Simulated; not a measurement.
Computed properties of Hf

Hf:
```yaml
crystal:
  lattice:
    - [3.20478, 0.00000, 0.00000]
    - [-1.60239, 2.77542, 0.00000]
    - [0.00000, 0.00000, 5.06732]
  atoms:
    - { symbol: Hf, position: [0.33333, 0.66667, 0.75000] }
    - { symbol: Hf, position: [0.66667, 0.33333, 0.25000] }
```

Space group P6_3/mmc (No. 194), hcp (Mg type); conventional cell a = 3.205 Å, b = 3.205 Å, c = 5.067 Å, α = 90.00°, β = 90.00°, γ = 120.00°.

Method: plane-wave PAW PBE. Geometry: relaxed at this level of theory. Other levels are named where they apply.

Cell and energy:

```yaml
volume_per_atom: 22.54 Å³
density: 13.15 g/cm³
```

Electronic structure:

```yaml
electronic_character: metallic (no gap)
Density of states at the Fermi level: 0.70 states/eV per atom (mean over ±0.08 eV)
```

Mechanics:

```yaml
Bulk modulus (Birch–Murnaghan fit): 107 GPa
Pressure derivative B′: 3.4
Elastic constants (relaxed ions, GPa): C11 = 175, C12 = 74.7, C13 = 67.1, C33 = 195, C44 = 50.6
mechanical_stability: stable (all eigenvalues of C positive)
hill_bulk_and_shear_moduli: 107 and 52.4 GPa
Young's modulus: 135 GPa
Poisson's ratio: 0.29
debye_temperature_from_the_elastic_constants: 235 K
```

Measured values beside these (the calculation is for a static lattice, so differences also hold thermal and zero-point effects unless the basis says static lattice):

| quantity | measured | PBE | basis and source |
|---|---|---|---|
| V (Å³/atom) | 22.30 | 22.54 | static lattice; 0 K; as given in K. Lejaeghere, V. Van Speybroeck, G. Van Oost et al., Critical reviews in solid state and materials sciences (2013), arXiv:1204.2733 |
| B₀ (GPa) | 110 | 107 | static lattice; 0 K; zero-point energy and finite temperature contributions removed; as given in Vázquez-Parga, Fernández-Martínez, Viñes, J. Chem. Theory Comput. (2023), doi:10.1021/acs.jctc.3c00612 |

The PBE relaxation kept the symmetry of its start. The run is not spin-polarised. As this level gives no gap, shear constants depend on the k-mesh and smearing (Fermi–Dirac, 0.1 eV here). Axis ratios of metals converge slowly with the k-mesh, so a and c are less sure than the volume. Spin–orbit coupling is left out wherever it is not named.

Potentials: the later of the program's two PAW sets.
